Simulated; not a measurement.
# CH2Al (quartet): PBE, BLYP, r2SCAN, B97M-V, PBE0, B3LYP over vertical spin and charge gaps, def2-QZVPP

How well do these functionals follow the top wave-function level for CH2Al (quartet) over vertical spin and charge gaps?

Program: an electronic-structure code, Gaussian basis. Level of theory: def2-QZVPP, all electrons in the functionals. These are calculated values, not measurements.

Plan: PBE, BLYP, r2SCAN, B97M-V, PBE0, B3LYP, at charge 0, quartet; charge 0, doublet; charge 0, sextet; charge 1, triplet; charge 1, quintet.

### 1 The system

The geometry is a PBE0/def2-TZVP stationary point (not a proven minimum).

4 atoms, charge 0, spin multiplicity 4.

Atoms are counted from 1 here; the program's logs count them from 0.

Bond lengths: Al1–C2 1.923 Å, Al1–H3 1.613 Å, C2–H4 1.088 Å. Angles: C2–Al1–H3 117.5°, Al1–C2–H4 152.8°.

Geometry (Å):

```
Al    0.00000   -0.07439    0.61339
C     0.00000    0.01012   -1.30803
H     0.00000    1.32170    1.42050
H     0.00000    0.54904   -2.25375
```

No dispersion term is added; B97M-V holds VV10 nonlocal correlation. B3LYP takes the VWN-RPA correlation.

The geometry shown and the zero of energy belong to the point charge 0, quartet. The yardstick, UCCSD(T), and other wave-function levels (R restricted, U unrestricted, valence and pair active spaces) come from earlier runs.

### 2 PBE, charge 0, quartet

Contents of in.yaml:

```yaml
crystal:
  periodic: [false, false, false]
  atoms:
    - {symbol: Al, position_ang: [0.000000, -0.074388, 0.613390]}
    - {symbol: C, position_ang: [0.000000, 0.010117, -1.308029]}
    - {symbol: H, position_ang: [0.000000, 1.321704, 1.420502]}
    - {symbol: H, position_ang: [0.000000, 0.549036, -2.253748]}
basis:
  gaussian: {orbitals: "def2-QZVPP.json"}
magnetization: {spin_polarized: true, initial_magnetization: 3}
hamiltonian: {xc: {name: PBE}}
output: {orbitals: {seedname: orbitals}}
```

On the command line:

```console
$ dft run in.yaml --threads 1 --pin off --events-out ev --progress --plain --max-ram 2393MiB
```

The program printed (excerpt; [...] marks lines left out):

```text
Functional definition: PBE
  name "PBE"
  cite "Perdew, Burke & Ernzerhof, Phys. Rev. Lett. 77, 3865 (1996) doi:10.1103/PhysRevLett.77.3865"
  parent pbe
[...]
645 factors; their error is unknown
[...]
mean field -7657.04117953 eV, -281.3910732188 hartree, gradient 9.1e-6 eV, S^2 3.756192; 0 other end points of the search recorded, 0 dependent functions left out
reference -7657.04123004 eV, -281.3910750750 hartree; 12, 9 occupied and 175, 178 virtual orbitals, 645 factors
Total energy: -7657.04123004 eV, -281.3910750750 hartree
```

Run time: 3.7 s. Hardware: 1 thread of Arm Neoverse V2, shared host.

From the report: ⟨S²⟩ of the determinant 3.756 (pure quartet: 3.75).

### 3 PBE, charge 0, doublet

in.yaml, as its differences from that of step 2:

```diff
@@ -9,3 +9,3 @@
   gaussian: {orbitals: "def2-QZVPP.json"}
-magnetization: {spin_polarized: true, initial_magnetization: 3}
+magnetization: {spin_polarized: true, initial_magnetization: 1}
 hamiltonian: {xc: {name: PBE}}
```

Same command.

The program printed (excerpt; [...] marks lines left out):

```text
Functional definition: PBE
  name "PBE"
  cite "Perdew, Burke & Ernzerhof, Phys. Rev. Lett. 77, 3865 (1996) doi:10.1103/PhysRevLett.77.3865"
  parent pbe
[...]
645 factors; their error is unknown
[...]
mean field -7657.10863103 eV, -281.3935520156 hartree, gradient 2.6e-5 eV, S^2 1.566638; 11 other end points of the search recorded, 0 dependent functions left out
reference -7657.10867862 eV, -281.3935537648 hartree; 11, 10 occupied and 176, 177 virtual orbitals, 645 factors
Total energy: -7657.10867862 eV, -281.3935537648 hartree
```

Run time: 31 s. Hardware: 1 thread of Arm Neoverse V2, shared host; peak memory 0.37 GiB.

From the report: ⟨S²⟩ of the determinant 1.567 (pure doublet: 0.75). The determinant of PBE (⟨S²⟩ 1.57) is far from a pure spin state, so its energy mixes those of several spin states; that is harmless only where they are near-degenerate.

From charge 0, quartet: -1.6 kcal/mol.

### 4 PBE, charge 0, sextet

in.yaml, as its differences from that of step 3:

```diff
@@ -9,3 +9,3 @@
   gaussian: {orbitals: "def2-QZVPP.json"}
-magnetization: {spin_polarized: true, initial_magnetization: 1}
+magnetization: {spin_polarized: true, initial_magnetization: 5}
 hamiltonian: {xc: {name: PBE}}
```

Same command.

The program printed (excerpt; [...] marks lines left out):

```text
Functional definition: PBE
  name "PBE"
  cite "Perdew, Burke & Ernzerhof, Phys. Rev. Lett. 77, 3865 (1996) doi:10.1103/PhysRevLett.77.3865"
  parent pbe
[...]
645 factors; their error is unknown
[...]
mean field -7651.63297059 eV, -281.1923252060 hartree, gradient 1.8e-5 eV, S^2 8.756580; 0 other end points of the search recorded, 0 dependent functions left out
reference -7651.63302268 eV, -281.1923271203 hartree; 13, 8 occupied and 174, 179 virtual orbitals, 645 factors
Total energy: -7651.63302268 eV, -281.1923271203 hartree
```

Run time: 3.8 s. Hardware: 1 thread of Arm Neoverse V2, shared host.

From the report: ⟨S²⟩ of the determinant 8.757 (pure sextet: 8.75).

From charge 0, quartet: +124.7 kcal/mol.

### 5 PBE, charge 1, triplet

in.yaml, as its differences from that of step 4:

```diff
@@ -9,3 +9,4 @@
   gaussian: {orbitals: "def2-QZVPP.json"}
-magnetization: {spin_polarized: true, initial_magnetization: 5}
+total_charge: 1
+magnetization: {spin_polarized: true, initial_magnetization: 2}
 hamiltonian: {xc: {name: PBE}}
```

Same command.

The program printed (excerpt; [...] marks lines left out):

```text
Functional definition: PBE
  name "PBE"
  cite "Perdew, Burke & Ernzerhof, Phys. Rev. Lett. 77, 3865 (1996) doi:10.1103/PhysRevLett.77.3865"
  parent pbe
[...]
645 factors; their error is unknown
[...]
mean field -7649.30209177 eV, -281.1066669895 hartree, gradient 3.7e-5 eV, S^2 2.015810; 4 other end points of the search recorded, 0 dependent functions left out
reference -7649.30213686 eV, -281.1066686466 hartree; 11, 9 occupied and 176, 178 virtual orbitals, 645 factors
Total energy: -7649.30213686 eV, -281.1066686466 hartree
```

Wall time 14 s (1 thread of Arm Neoverse V2, shared host); peak memory 0.29 GiB.

From the report: ⟨S²⟩ of the determinant 2.016 (pure triplet: 2.00).

From charge 0, quartet: +178.5 kcal/mol.

### 6 PBE, charge 1, quintet

in.yaml, as its differences from that of step 5:

```diff
@@ -10,3 +10,3 @@
 total_charge: 1
-magnetization: {spin_polarized: true, initial_magnetization: 2}
+magnetization: {spin_polarized: true, initial_magnetization: 4}
 hamiltonian: {xc: {name: PBE}}
```

Same command.

The program printed (excerpt; [...] marks lines left out):

```text
Functional definition: PBE
  name "PBE"
  cite "Perdew, Burke & Ernzerhof, Phys. Rev. Lett. 77, 3865 (1996) doi:10.1103/PhysRevLett.77.3865"
  parent pbe
[...]
645 factors; their error is unknown
[...]
mean field -7645.96472024 eV, -280.9840208479 hartree, gradient 3.4e-5 eV, S^2 6.007581; 0 other end points of the search recorded, 0 dependent functions left out
reference -7645.96476868 eV, -280.9840226281 hartree; 12, 8 occupied and 175, 179 virtual orbitals, 645 factors
Total energy: -7645.96476868 eV, -280.9840226281 hartree
```

It took 3.5 s on 1 thread of Arm Neoverse V2, shared host.

From the report: ⟨S²⟩ of the determinant 6.008 (pure quintet: 6.00).

From charge 0, quartet: +255.4 kcal/mol.

### 7 BLYP, charge 0, quartet

in.yaml, as its differences from that of step 6:

```diff
@@ -9,5 +9,3 @@
   gaussian: {orbitals: "def2-QZVPP.json"}
-total_charge: 1
-magnetization: {spin_polarized: true, initial_magnetization: 4}
-hamiltonian: {xc: {name: PBE}}
-output: {orbitals: {seedname: orbitals}}
+magnetization: {spin_polarized: true, initial_magnetization: 3}
+hamiltonian: {xc: {name: BLYP}}
```

Same command.

The program printed (excerpt; [...] marks lines left out):

```text
Functional definition: BLYP
  name "BLYP"
  cite "Becke, Phys. Rev. A 38, 3098 (1988) doi:10.1103/PhysRevA.38.3098"
  cite "Lee, Yang & Parr, Phys. Rev. B 37, 785 (1988) doi:10.1103/PhysRevB.37.785"
[...]
645 factors; their error is unknown
[...]
mean field -7661.99642177 eV, -281.5731750123 hartree, gradient 1.1e-5 eV, S^2 3.755861; 0 other end points of the search recorded, 0 dependent functions left out
reference -7661.99672815 eV, -281.5731862716 hartree; 12, 9 occupied and 175, 178 virtual orbitals, 645 factors
Total energy: -7661.99672815 eV, -281.5731862716 hartree
```

Wall time 3.7 s (1 thread of Arm Neoverse V2, shared host).

From the report: ⟨S²⟩ of the determinant 3.756 (pure quartet: 3.75).

### 8 BLYP, charge 0, doublet

in.yaml, as its differences from that of step 7:

```diff
@@ -9,3 +9,3 @@
   gaussian: {orbitals: "def2-QZVPP.json"}
-magnetization: {spin_polarized: true, initial_magnetization: 3}
+magnetization: {spin_polarized: true, initial_magnetization: 1}
 hamiltonian: {xc: {name: BLYP}}
```

The command is unchanged.

The program printed (excerpt; [...] marks lines left out):

```text
Functional definition: BLYP
  name "BLYP"
  cite "Becke, Phys. Rev. A 38, 3098 (1988) doi:10.1103/PhysRevA.38.3098"
  cite "Lee, Yang & Parr, Phys. Rev. B 37, 785 (1988) doi:10.1103/PhysRevB.37.785"
[...]
645 factors; their error is unknown
[...]
mean field -7662.09582708 eV, -281.5768280902 hartree, gradient 8.7e-6 eV, S^2 1.534462; 12 other end points of the search recorded, 0 dependent functions left out
reference -7662.09613129 eV, -281.5768392695 hartree; 11, 10 occupied and 176, 177 virtual orbitals, 645 factors
Total energy: -7662.09613129 eV, -281.5768392695 hartree
```

Wall time 32 s (1 thread of Arm Neoverse V2, shared host); peak memory 0.38 GiB.

From the report: ⟨S²⟩ of the determinant 1.534 (pure doublet: 0.75). The determinant of BLYP (⟨S²⟩ 1.53) is far from a pure spin state, so its energy mixes those of several spin states; that is harmless only where they are near-degenerate.

From charge 0, quartet: -2.3 kcal/mol.

### 9 BLYP, charge 0, sextet

in.yaml, as its differences from that of step 8:

```diff
@@ -9,3 +9,3 @@
   gaussian: {orbitals: "def2-QZVPP.json"}
-magnetization: {spin_polarized: true, initial_magnetization: 1}
+magnetization: {spin_polarized: true, initial_magnetization: 5}
 hamiltonian: {xc: {name: BLYP}}
```

Launched as before.

The program printed (excerpt; [...] marks lines left out):

```text
Functional definition: BLYP
  name "BLYP"
  cite "Becke, Phys. Rev. A 38, 3098 (1988) doi:10.1103/PhysRevA.38.3098"
  cite "Lee, Yang & Parr, Phys. Rev. B 37, 785 (1988) doi:10.1103/PhysRevB.37.785"
[...]
645 factors; their error is unknown
[...]
mean field -7656.32232151 eV, -281.3646556738 hartree, gradient 1.4e-5 eV, S^2 8.756238; 1 other end points of the search recorded, 0 dependent functions left out
reference -7656.32262246 eV, -281.3646667336 hartree; 13, 8 occupied and 174, 179 virtual orbitals, 645 factors
Total energy: -7656.32262246 eV, -281.3646667336 hartree
```

It took 6.5 s on 1 thread of Arm Neoverse V2, shared host.

From the report: ⟨S²⟩ of the determinant 8.756 (pure sextet: 8.75).

From charge 0, quartet: +130.8 kcal/mol.

### 10 BLYP, charge 1, triplet

in.yaml, as its differences from that of step 9:

```diff
@@ -9,3 +9,4 @@
   gaussian: {orbitals: "def2-QZVPP.json"}
-magnetization: {spin_polarized: true, initial_magnetization: 5}
+total_charge: 1
+magnetization: {spin_polarized: true, initial_magnetization: 2}
 hamiltonian: {xc: {name: BLYP}}
```

Same command.

The program printed (excerpt; [...] marks lines left out):

```text
Functional definition: BLYP
  name "BLYP"
  cite "Becke, Phys. Rev. A 38, 3098 (1988) doi:10.1103/PhysRevA.38.3098"
  cite "Lee, Yang & Parr, Phys. Rev. B 37, 785 (1988) doi:10.1103/PhysRevB.37.785"
[...]
645 factors; their error is unknown
[...]
mean field -7654.40814670 eV, -281.2943110470 hartree, gradient 2.5e-5 eV, S^2 2.013248; 4 other end points of the search recorded, 0 dependent functions left out
reference -7654.40844383 eV, -281.2943219662 hartree; 11, 9 occupied and 176, 178 virtual orbitals, 645 factors
Total energy: -7654.40844383 eV, -281.2943219662 hartree
```

Run time: 14 s. Hardware: 1 thread of Arm Neoverse V2, shared host; peak memory 0.29 GiB.

From the report: ⟨S²⟩ of the determinant 2.013 (pure triplet: 2.00).

From charge 0, quartet: +175.0 kcal/mol.

### 11 BLYP, charge 1, quintet

in.yaml, as its differences from that of step 10:

```diff
@@ -10,3 +10,3 @@
 total_charge: 1
-magnetization: {spin_polarized: true, initial_magnetization: 2}
+magnetization: {spin_polarized: true, initial_magnetization: 4}
 hamiltonian: {xc: {name: BLYP}}
```

Same command.

The program printed (excerpt; [...] marks lines left out):

```text
Functional definition: BLYP
  name "BLYP"
  cite "Becke, Phys. Rev. A 38, 3098 (1988) doi:10.1103/PhysRevA.38.3098"
  cite "Lee, Yang & Parr, Phys. Rev. B 37, 785 (1988) doi:10.1103/PhysRevB.37.785"
[...]
645 factors; their error is unknown
[...]
mean field -7650.97155707 eV, -281.1680187074 hartree, gradient 2.0e-5 eV, S^2 6.007068; 0 other end points of the search recorded, 0 dependent functions left out
reference -7650.97185600 eV, -281.1680296931 hartree; 12, 8 occupied and 175, 179 virtual orbitals, 645 factors
Total energy: -7650.97185600 eV, -281.1680296931 hartree
```

It took 4.4 s on 1 thread of Arm Neoverse V2, shared host.

From the report: ⟨S²⟩ of the determinant 6.007 (pure quintet: 6.00).

From charge 0, quartet: +254.2 kcal/mol.

### 12 r2SCAN, charge 0, quartet

in.yaml, as its differences from that of step 11:

```diff
@@ -9,4 +9,3 @@
   gaussian: {orbitals: "def2-QZVPP.json"}
-total_charge: 1
-magnetization: {spin_polarized: true, initial_magnetization: 4}
-hamiltonian: {xc: {name: BLYP}}
+magnetization: {spin_polarized: true, initial_magnetization: 3}
+hamiltonian: {xc: {name: r2SCAN}}
```

Launched as before.

The program printed (excerpt; [...] marks lines left out):

```text
Functional definition: r2SCAN
  name "r2SCAN"
  cite "Furness, Kaplan, Ning, Perdew & Sun, J. Phys. Chem. Lett. 11, 8208 (2020) doi:10.1021/acs.jpclett.0c02405"
  cite "Furness, Kaplan, Ning, Perdew & Sun, J. Phys. Chem. Lett. 11, 9248 (2020) doi:10.1021/acs.jpclett.0c03077"
  parent r2scan
[...]
645 factors; their error is unknown
[...]
mean field -7661.07234176 eV, -281.5392156984 hartree, gradient 4.3e-5 eV, S^2 3.763213; 0 other end points of the search recorded, 0 dependent functions left out
reference -7661.07236294 eV, -281.5392164767 hartree; 12, 9 occupied and 175, 178 virtual orbitals, 645 factors
Total energy: -7661.07236294 eV, -281.5392164767 hartree
```

Run time: 8 s. Hardware: 1 thread of Arm Neoverse V2, shared host.

From the report: ⟨S²⟩ of the determinant 3.763 (pure quartet: 3.75).

### 13 r2SCAN, charge 0, doublet

in.yaml, as its differences from that of step 12:

```diff
@@ -9,3 +9,3 @@
   gaussian: {orbitals: "def2-QZVPP.json"}
-magnetization: {spin_polarized: true, initial_magnetization: 3}
+magnetization: {spin_polarized: true, initial_magnetization: 1}
 hamiltonian: {xc: {name: r2SCAN}}
```

Launched as before.

The program printed (excerpt; [...] marks lines left out):

```text
Functional definition: r2SCAN
  name "r2SCAN"
  cite "Furness, Kaplan, Ning, Perdew & Sun, J. Phys. Chem. Lett. 11, 8208 (2020) doi:10.1021/acs.jpclett.0c02405"
  cite "Furness, Kaplan, Ning, Perdew & Sun, J. Phys. Chem. Lett. 11, 9248 (2020) doi:10.1021/acs.jpclett.0c03077"
  parent r2scan
[...]
645 factors; their error is unknown
[...]
mean field -7661.09039839 eV, -281.5398792671 hartree, gradient 4.1e-5 eV, S^2 1.645219; 11 other end points of the search recorded, 0 dependent functions left out
reference -7661.09041981 eV, -281.5398800542 hartree; 11, 10 occupied and 176, 177 virtual orbitals, 645 factors
Total energy: -7661.09041981 eV, -281.5398800542 hartree
```

Run time: 76 s. Hardware: 1 thread of Arm Neoverse V2, shared host; peak memory 0.41 GiB.

From the report: ⟨S²⟩ of the determinant 1.645 (pure doublet: 0.75). The determinant of r2SCAN (⟨S²⟩ 1.65) is far from a pure spin state, so its energy mixes those of several spin states; that is harmless only where they are near-degenerate.

From charge 0, quartet: -0.4 kcal/mol.

### 14 r2SCAN, charge 0, sextet

in.yaml, as its differences from that of step 13:

```diff
@@ -9,3 +9,3 @@
   gaussian: {orbitals: "def2-QZVPP.json"}
-magnetization: {spin_polarized: true, initial_magnetization: 1}
+magnetization: {spin_polarized: true, initial_magnetization: 5}
 hamiltonian: {xc: {name: r2SCAN}}
```

The command is unchanged.

The program printed (excerpt; [...] marks lines left out):

```text
Functional definition: r2SCAN
  name "r2SCAN"
  cite "Furness, Kaplan, Ning, Perdew & Sun, J. Phys. Chem. Lett. 11, 8208 (2020) doi:10.1021/acs.jpclett.0c02405"
  cite "Furness, Kaplan, Ning, Perdew & Sun, J. Phys. Chem. Lett. 11, 9248 (2020) doi:10.1021/acs.jpclett.0c03077"
  parent r2scan
[...]
645 factors; their error is unknown
[...]
mean field -7655.73660792 eV, -281.3431310964 hartree, gradient 8.7e-5 eV, S^2 8.764110; 0 other end points of the search recorded, 0 dependent functions left out
reference -7655.73663189 eV, -281.3431319773 hartree; 13, 8 occupied and 174, 179 virtual orbitals, 645 factors
Total energy: -7655.73663189 eV, -281.3431319773 hartree
```

It took 8.5 s on 1 thread of Arm Neoverse V2, shared host.

From the report: ⟨S²⟩ of the determinant 8.764 (pure sextet: 8.75).

From charge 0, quartet: +123.0 kcal/mol.

### 15 r2SCAN, charge 1, triplet

in.yaml, as its differences from that of step 14:

```diff
@@ -9,3 +9,4 @@
   gaussian: {orbitals: "def2-QZVPP.json"}
-magnetization: {spin_polarized: true, initial_magnetization: 5}
+total_charge: 1
+magnetization: {spin_polarized: true, initial_magnetization: 2}
 hamiltonian: {xc: {name: r2SCAN}}
```

Same command.

The program printed (excerpt; [...] marks lines left out):

```text
Functional definition: r2SCAN
  name "r2SCAN"
  cite "Furness, Kaplan, Ning, Perdew & Sun, J. Phys. Chem. Lett. 11, 8208 (2020) doi:10.1021/acs.jpclett.0c02405"
  cite "Furness, Kaplan, Ning, Perdew & Sun, J. Phys. Chem. Lett. 11, 9248 (2020) doi:10.1021/acs.jpclett.0c03077"
  parent r2scan
[...]
645 factors; their error is unknown
[...]
mean field -7653.16408390 eV, -281.2485925822 hartree, gradient 1.6e-5 eV, S^2 2.032440; 4 other end points of the search recorded, 0 dependent functions left out
reference -7653.16409940 eV, -281.2485931520 hartree; 11, 9 occupied and 176, 178 virtual orbitals, 645 factors
Total energy: -7653.16409940 eV, -281.2485931520 hartree
```

Run time: 35 s. Hardware: 1 thread of Arm Neoverse V2, shared host; peak memory 0.37 GiB.

From the report: ⟨S²⟩ of the determinant 2.032 (pure triplet: 2.00).

From charge 0, quartet: +182.4 kcal/mol.

### 16 r2SCAN, charge 1, quintet

in.yaml, as its differences from that of step 15:

```diff
@@ -10,3 +10,3 @@
 total_charge: 1
-magnetization: {spin_polarized: true, initial_magnetization: 2}
+magnetization: {spin_polarized: true, initial_magnetization: 4}
 hamiltonian: {xc: {name: r2SCAN}}
```

The command is unchanged.

The program printed (excerpt; [...] marks lines left out):

```text
Functional definition: r2SCAN
  name "r2SCAN"
  cite "Furness, Kaplan, Ning, Perdew & Sun, J. Phys. Chem. Lett. 11, 8208 (2020) doi:10.1021/acs.jpclett.0c02405"
  cite "Furness, Kaplan, Ning, Perdew & Sun, J. Phys. Chem. Lett. 11, 9248 (2020) doi:10.1021/acs.jpclett.0c03077"
  parent r2scan
[...]
645 factors; their error is unknown
[...]
mean field -7649.98871496 eV, -281.1318999262 hartree, gradient 4.6e-5 eV, S^2 6.017423; 0 other end points of the search recorded, 0 dependent functions left out
reference -7649.98873161 eV, -281.1319005380 hartree; 12, 8 occupied and 175, 179 virtual orbitals, 645 factors
Total energy: -7649.98873161 eV, -281.1319005380 hartree
```

It took 8.5 s on 1 thread of Arm Neoverse V2, shared host.

From the report: ⟨S²⟩ of the determinant 6.017 (pure quintet: 6.00).

From charge 0, quartet: +255.6 kcal/mol.

### 17 B97M-V, charge 0, quartet

in.yaml, as its differences from that of step 16:

```diff
@@ -9,4 +9,3 @@
   gaussian: {orbitals: "def2-QZVPP.json"}
-total_charge: 1
-magnetization: {spin_polarized: true, initial_magnetization: 4}
-hamiltonian: {xc: {name: r2SCAN}}
+magnetization: {spin_polarized: true, initial_magnetization: 3}
+hamiltonian: {xc: {name: B97M-V}}
```

Same command.

The program printed (excerpt; [...] marks lines left out):

```text
Functional definition: B97M-V
  name "B97M-V"
  cite "Mardirossian & Head-Gordon, J. Chem. Phys. 142, 074111 (2015) doi:10.1063/1.4907719"
  cite "Becke, J. Chem. Phys. 107, 8554 (1997) doi:10.1063/1.475007"
  cite "Vydrov & Van Voorhis, J. Chem. Phys. 133, 244103 (2010) doi:10.1063/1.3521275"
  # Of w^i u^j: cxij and so on, Table III.
[...]
  gx(w, u) = cx00 + cx01*u + cx02*u^2 + (cx10 + cx11*u)*w
[...]
  gos(w, u) = cos00 + cos01*u + cos03*u^3 + cos10*w + cos32*w^3*u^2
[...]
      + integral(e_c_pw_mod_opposite_spin*gos(b97_w_opposite, b97_u_opposite)) + vv10(b, c)
645 factors; their error is unknown
[...]
mean field -7660.77823274 eV, -281.5284073912 hartree, gradient 5.6e-5 eV, S^2 3.758256; 0 other end points of the search recorded, 0 dependent functions left out
reference -7660.77830519 eV, -281.5284100535 hartree; 12, 9 occupied and 175, 178 virtual orbitals, 645 factors
Total energy: -7660.77830519 eV, -281.5284100535 hartree
```

Run time: 14 s. Hardware: 1 thread of Arm Neoverse V2, shared host; peak memory 0.28 GiB.

From the report: ⟨S²⟩ of the determinant 3.758 (pure quartet: 3.75).

### 18 B97M-V, charge 0, doublet

in.yaml, as its differences from that of step 17:

```diff
@@ -9,3 +9,3 @@
   gaussian: {orbitals: "def2-QZVPP.json"}
-magnetization: {spin_polarized: true, initial_magnetization: 3}
+magnetization: {spin_polarized: true, initial_magnetization: 1}
 hamiltonian: {xc: {name: B97M-V}}
```

The command is unchanged.

The program printed (excerpt; [...] marks lines left out):

```text
Functional definition: B97M-V
  name "B97M-V"
  cite "Mardirossian & Head-Gordon, J. Chem. Phys. 142, 074111 (2015) doi:10.1063/1.4907719"
  cite "Becke, J. Chem. Phys. 107, 8554 (1997) doi:10.1063/1.475007"
  cite "Vydrov & Van Voorhis, J. Chem. Phys. 133, 244103 (2010) doi:10.1063/1.3521275"
  # Of w^i u^j: cxij and so on, Table III.
[...]
  gx(w, u) = cx00 + cx01*u + cx02*u^2 + (cx10 + cx11*u)*w
[...]
  gos(w, u) = cos00 + cos01*u + cos03*u^3 + cos10*w + cos32*w^3*u^2
[...]
      + integral(e_c_pw_mod_opposite_spin*gos(b97_w_opposite, b97_u_opposite)) + vv10(b, c)
645 factors; their error is unknown
[...]
mean field -7660.78099050 eV, -281.5285087369 hartree, gradient 3.0e-5 eV, S^2 1.577570; 11 other end points of the search recorded, 0 dependent functions left out
reference -7660.78105989 eV, -281.5285112872 hartree; 11, 10 occupied and 176, 177 virtual orbitals, 645 factors
Total energy: -7660.78105989 eV, -281.5285112872 hartree
```

It took 1.7 min on 1 thread of Arm Neoverse V2, shared host; peak memory 0.49 GiB.

From the report: ⟨S²⟩ of the determinant 1.578 (pure doublet: 0.75). The determinant of B97M-V (⟨S²⟩ 1.58) is far from a pure spin state, so its energy mixes those of several spin states; that is harmless only where they are near-degenerate.

From charge 0, quartet: -0.1 kcal/mol.

[end of part 1 of 2]
